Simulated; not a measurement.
# SiNH2 (quartet): correlated methods under varied settings

What do other methods and options give for SiNH2 (quartet) at this geometry, and how long do they take?

Computed with an electronic-structure code, Gaussian basis. Level: the settings change from run to run.

19 further runs of the same task are left out: 9 that didn't finish, 10 set aside as unsound or not needed.

## 1. What is computed

The geometry is a PBE0/def2-TZVP stationary point (not a proven minimum) of the parent state, kept for this charge and spin.

4 atoms, charge 0, spin multiplicity 4.

Atoms are counted from 1 here; the program's logs count them from 0.

Bond lengths: Si1–N2 1.705 Å, N2–H3 1.010 Å, N2–H4 1.010 Å. Angles: Si1–N2–H3 124.3°, Si1–N2–H4 124.3°, H3–N2–H4 111.4°.

## 2. MRCISD+Q(3,4)/6-31G

Input file in.yaml:

```yaml
crystal:
  periodic: [false, false, false]
  atoms:
    - {symbol: Si, position_ang: [0.000000, 0.000000, 0.645532]}
    - {symbol: N, position_ang: [0.000000, 0.000000, -1.059936]}
    - {symbol: H, position_ang: [0.000000, 0.834992, -1.628999]}
    - {symbol: H, position_ang: [0.000000, -0.834993, -1.628999]}
basis:
  gaussian: {orbitals: 6-31G}
magnetization: {spin_polarized: false, initial_magnetization: 3}
correlation: {method: fic_mrcisd_q, electrons: outside_noble_gas, active_space: {window: {electrons: 3, orbitals: 4}}}
```

Launch:

```sh
$ dft run in.yaml --threads 1 --pin off --events-out ev --progress --plain --max-ram 2393MiB
```

Log (excerpt; [...] marks lines left out):

```text
Functional definition: HF
  name "HF"
  cite "Fock, Z. Phys. 61, 126 (1930) doi:10.1007/BF01340294"
  parent pbe
[...]
336 factors; integrals over basis functions are off by at most 2.4e-4 eV
[...]
mean field -9370.65591100 eV, -344.3652530705 hartree, gradient 1.8e-6 eV, S^2 3.750000; 4 other end points of the search recorded, 0 dependent functions left out
reference -9370.65591100 eV, -344.3652530705 hartree; 13, 10 occupied and 13, 16 virtual orbitals, 336 factors
state -9370.65591100 eV, -344.3652530705 hartree
contracted CI cycle   1: correlation 0.00000000 eV, 0.0000000000 hartree, residual 1.66e1 eV
contracted CI cycle   2: correlation -3.46228998 eV, -0.1272368099 hartree, residual 2.75e0 eV
contracted CI cycle   3: correlation -3.60920422 eV, -0.1326358086 hartree, residual 6.89e-1 eV
contracted CI cycle   4: correlation -3.61896446 eV, -0.1329944907 hartree, residual 1.85e-1 eV
contracted CI cycle   5: correlation -3.61987602 eV, -0.1330279901 hartree, residual 6.41e-2 eV
contracted CI cycle   6: correlation -3.61997799 eV, -0.1330317374 hartree, residual 2.05e-2 eV
contracted CI cycle   7: correlation -3.61998759 eV, -0.1330320903 hartree, residual 5.21e-3 eV
contracted CI cycle   8: correlation -3.61998818 eV, -0.1330321117 hartree, residual 1.32e-3 eV
contracted CI cycle   9: correlation -3.61998821 eV, -0.1330321130 hartree, residual 3.22e-4 eV
state -9370.65591100 eV, -344.3652530705 hartree; corrected -9374.49111397 eV, -344.5061941803 hartree
WARN: 1 active orbitals are nearly empty or full. The corrections depend on them more than the energy does, and are more stable in an active space without them
Total energy: -9374.49111397 eV, -344.5061941803 hartree
```

Run time: 1.1 s. Hardware: 1 thread of Arm Neoverse V1, shared host.

From the report: 2 determinants; active occupations 1.00, 1.00, 1.00, 0.00. The report marks this result as in doubt.

## 3. BCCD/cc-pVDZ

Changes to in.yaml since step 2:

```diff
@@ -8,4 +8,7 @@
 basis:
-  gaussian: {orbitals: 6-31G}
+  gaussian: {orbitals: cc-pVDZ}
 magnetization: {spin_polarized: false, initial_magnetization: 3}
-correlation: {method: fic_mrcisd_q, electrons: outside_noble_gas, active_space: {window: {electrons: 3, orbitals: 4}}}
+hamiltonian: {xc: {name: PBE0}}
+correlation: {method: bccd, electrons: valence, diis_vectors: 4}
+scf: {lower_state_search: light}
+output: {forces: true}
```

Launched as before.

Log (excerpt; [...] marks lines left out):

```text
Functional definition: PBE0
  name "PBE0"
  cite "Adamo & Barone, J. Chem. Phys. 110, 6158 (1999) doi:10.1063/1.478522"
  cite "Perdew, Burke & Ernzerhof, Phys. Rev. Lett. 77, 3865 (1996) doi:10.1103/PhysRevLett.77.3865"
  parent pbe
[...]
407 factors; integrals over basis functions are off by at most 1.4e-3 eV
[...]
mean field -9390.34032328 eV, -345.0886418794 hartree, gradient 2.0e-6 eV, S^2 3.750000; 3 other end points of the search recorded, 0 dependent functions left out
6 core orbitals not correlated: weight in the atoms' cores, before any rotation towards them, 1.000 or more for the frozen orbitals, at most 0.000 for the correlated occupied ones
reference -9371.95769752 eV, -344.4130928426 hartree; 7, 4 occupied and 29, 32 virtual orbitals, 407 factors
second order -6.03319869 eV of doubles, -0.19165892 eV of singles
cycle   1  -6.38052532 eV  change   -1.6e-1 eV  update   5.6e-2
[...]
cycle  14  -6.56098116 eV  change   -2.4e-8 eV  update   5.5e-7
[...]
Total energy: -9378.51867867 eV, -344.6542044529 hartree
Atom 0 at     0.000000     0.000000     0.645532 Å, force    -0.000000    -0.000000     1.477433 eV/Å
Atom 1 at     0.000000     0.000000    -1.059936 Å, force     0.000000     0.000000    -1.741444 eV/Å
Atom 2 at     0.000000     0.834992    -1.628999 Å, force     0.000000     0.274228     0.132006 eV/Å
Atom 3 at     0.000000    -0.834993    -1.628999 Å, force    -0.000000    -0.274228     0.132006 eV/Å
Dipole moment:    -0.000000     0.000000    -0.253784 e Å
```

It took 5.5 s on 1 thread of Arm Neoverse V1, shared host.

From the report: correlation -6.5610 eV; largest double amplitude 0.05.

## 4. MP2 on ROHF/cc-pVDZ

Changes to in.yaml since step 3:

```diff
@@ -10,5 +10,2 @@
 magnetization: {spin_polarized: false, initial_magnetization: 3}
-hamiltonian: {xc: {name: PBE0}}
-correlation: {method: bccd, electrons: valence, diis_vectors: 4}
-scf: {lower_state_search: light}
-output: {forces: true}
+correlation: {method: mp2, electrons: all}
```

Same command.

Log:

```text
Functional definition: HF
  name "HF"
  cite "Fock, Z. Phys. 61, 126 (1930) doi:10.1007/BF01340294"
  parent pbe
  exchange = exact_x
  correlation = 0
407 factors; integrals over basis functions are off by at most 1.4e-3 eV
mean field evaluation 1: about -9370.2282 eV, gradient 2.2e1 eV
mean field evaluation 2: about -9370.2305 eV, gradient 2.2e1 eV
mean field evaluation 4: about -9372.1620 eV, gradient 3.9e0 eV
mean field evaluation 8: about -9372.2481 eV, gradient 1.1e-4 eV
mean field evaluation 16: about -9370.7745 eV, gradient 1.9e-5 eV
mean field evaluation 32: about -9370.7745 eV, gradient 1.9e-5 eV
mean field -9372.24813229 eV, -344.4237661238 hartree, gradient 1.1e-6 eV, S^2 3.750000; 4 other end points of the search recorded, 0 dependent functions left out
reference -9372.24813229 eV, -344.4237661238 hartree; 13, 10 occupied and 29, 32 virtual orbitals, 407 factors
second order -6.00409518 eV of doubles, -0.02252207 eV of singles
Total energy: -9378.27474954 eV, -344.6452402228 hartree
```

Run time: 0.63 s. Hardware: 1 thread of Arm Neoverse V1, shared host.

## 5. NEVPT2(3,10)/cc-pVDZ

Changes to in.yaml since step 4:

```diff
@@ -10,2 +10,2 @@
 magnetization: {spin_polarized: false, initial_magnetization: 3}
-correlation: {method: mp2, electrons: all}
+correlation: {method: sc_nevpt2, electrons: outside_noble_gas, active_space: {window: {electrons: 3, orbitals: 10}, states: [{multiplicity: 4, weights: [1, 1]}], root: 0}}
```

The command is unchanged.

Log (excerpt; [...] marks lines left out):

```text
Functional definition: HF
  name "HF"
  cite "Fock, Z. Phys. 61, 126 (1930) doi:10.1007/BF01340294"
  parent pbe
[...]
802 factors; integrals over basis functions are off by at most 2.2e-7 eV
[...]
mean field -9372.24822681 eV, -344.4237695974 hartree, gradient 1.1e-6 eV, S^2 3.750000; 4 other end points of the search recorded, 0 dependent functions left out
reference -9372.24822681 eV, -344.4237695974 hartree; 13, 10 occupied and 29, 32 virtual orbitals, 802 factors
state -9372.45884348 eV, -344.4315096171 hartree
state -9368.53672447 eV, -344.2873744020 hartree
state -9372.45884348 eV, -344.4315096171 hartree; corrected -9378.12333398 eV, -344.6396758034 hartree
state -9368.53672447 eV, -344.2873744020 hartree; corrected -9374.49545135 eV, -344.5063535758 hartree
state -9370.86325900 eV, -344.3728729691 hartree
state -9368.06809836 eV, -344.2701527101 hartree
state -9370.86325900 eV, -344.3728729691 hartree; corrected -9376.37098188 eV, -344.5752780515 hartree
state -9368.06809836 eV, -344.2701527101 hartree; corrected -9373.80132202 eV, -344.4808447935 hartree
state -9372.45884348 eV, -344.4315096171 hartree; corrected -9378.12333398 eV, -344.6396758034 hartree
state -9368.53672447 eV, -344.2873744020 hartree; corrected -9374.49545135 eV, -344.5063535758 hartree
state -9370.86932676 eV, -344.3730959550 hartree
state -9368.06380234 eV, -344.2699948342 hartree
state -9370.86932676 eV, -344.3730959550 hartree; corrected -9376.39123490 eV, -344.5760223362 hartree
state -9368.06380234 eV, -344.2699948342 hartree; corrected -9373.84573610 eV, -344.4824769809 hartree
state -9372.45884348 eV, -344.4315096171 hartree; corrected -9378.12333398 eV, -344.6396758034 hartree
state -9368.53672447 eV, -344.2873744020 hartree; corrected -9374.49545135 eV, -344.5063535758 hartree
Total energy: -9378.12333398 eV, -344.6396758034 hartree
```

Wall time 10 s (1 thread of Arm Neoverse V1, shared host).

From the report: 32 determinants; active occupations (of the averaged states) 0.99, 0.99, 0.50, 0.50, 0.00, 0.00, 0.00, 0.00, 0.00, 0.00.

## 6. CCSDT/cc-pVDZ

Changes to in.yaml since step 5:

```diff
@@ -10,2 +10,4 @@
 magnetization: {spin_polarized: false, initial_magnetization: 3}
-correlation: {method: sc_nevpt2, electrons: outside_noble_gas, active_space: {window: {electrons: 3, orbitals: 10}, states: [{multiplicity: 4, weights: [1, 1]}], root: 0}}
+hamiltonian: {xc: {name: PBE}}
+correlation: {method: ccsdt, electrons: outside_noble_gas}
+output: {forces: true}
```

The command is unchanged.

Log (excerpt; [...] marks lines left out):

```text
Functional definition: PBE
  name "PBE"
  cite "Perdew, Burke & Ernzerhof, Phys. Rev. Lett. 77, 3865 (1996) doi:10.1103/PhysRevLett.77.3865"
  parent pbe
[...]
802 factors; integrals over basis functions are off by at most 2.2e-7 eV
[...]
mean field -9389.40918967 eV, -345.0544233501 hartree, gradient 6.3e-6 eV, S^2 3.750000; 6 other end points of the search recorded, 0 dependent functions left out
[...]
6 core orbitals not correlated: weight in the atoms' cores, before any rotation towards them, 1.000 or more for the frozen orbitals, at most 0.000 for the correlated occupied ones
reference -9371.73281195 eV, -344.4048284504 hartree; 7, 4 occupied and 29, 32 virtual orbitals, 802 factors
second order -6.12998323 eV of doubles, -0.31512554 eV of singles
cycle   1  -6.53314002 eV  change   -9.2e-2 eV  update   6.7e-2
[...]
cycle  19  -6.92153006 eV  change   -1.9e-7 eV  update   2.4e-7
[...]
Total energy: -9378.65434200 eV, -344.6591899883 hartree
Atom 0 at     0.000000     0.000000     0.645532 Å, force    -0.000000     0.000000     1.599197 eV/Å
Atom 1 at     0.000000     0.000000    -1.059936 Å, force     0.000000    -0.000000    -1.788573 eV/Å
Atom 2 at     0.000000     0.834992    -1.628999 Å, force     0.000000     0.342431     0.094688 eV/Å
Atom 3 at     0.000000    -0.834993    -1.628999 Å, force     0.000000    -0.342431     0.094688 eV/Å
Dipole moment:     0.000000    -0.000000    -0.267739 e Å
```

Wall time 1.7 min (1 thread of Arm Neoverse V1, shared host); peak memory 1 GiB.

From the report: correlation -6.9215 eV; T1 0.021; largest double amplitude 0.05. The orbitals are Kohn-Sham ones, so correlation energy and T1 don't compare with those on Hartree-Fock orbitals.

## 7. All runs side by side

Where basis and cores are those of an earlier UCCSDT(Q)/cc-pVDZ run (-9378.7632 eV), and the state is the same kind, the miss against it is given. † marks a result that the program doubts.

| level | correlated | functions | energy (eV) | from UCCSDT(Q) (meV) | time |
| --- | --- | --- | --- | --- | --- |
| MRCISD+Q(3,4)/6-31G † | outside noble gas | 26 | -9374.4911 |  | 1.1 s |
| BCCD/cc-pVDZ (on PBE0 orbitals) | valence | 42 | -9378.5187 | 244.5 | 5.5 s |
| MP2 on ROHF/cc-pVDZ | all | 42 | -9378.2747 |  | 0.63 s |
| NEVPT2(3,10)/cc-pVDZ (lowest root of an average) | outside noble gas | 42 | -9378.1233 |  | 10 s |
| CCSDT/cc-pVDZ (on PBE orbitals) | outside noble gas | 42 | -9378.6543 | 108.8 | 1.7 min |

## 8. What came out

```
quantity                                     value
    runs                                         5
quickest               MP2 on ROHF/cc-pVDZ, 0.63 s
 slowest  CCSDT/cc-pVDZ (on PBE orbitals), 1.7 min
```

Total energies in different bases, with other cores or another treatment of relativity can't be set against each other. CCSDT/cc-pVDZ (on PBE orbitals) took 160 times as long as MP2 on ROHF/cc-pVDZ; the jobs differ in more than the method. Among the correlated runs with a miss given, it spans +109 to +244 meV. Cores frozen from Kohn-Sham orbitals shift the total energy.
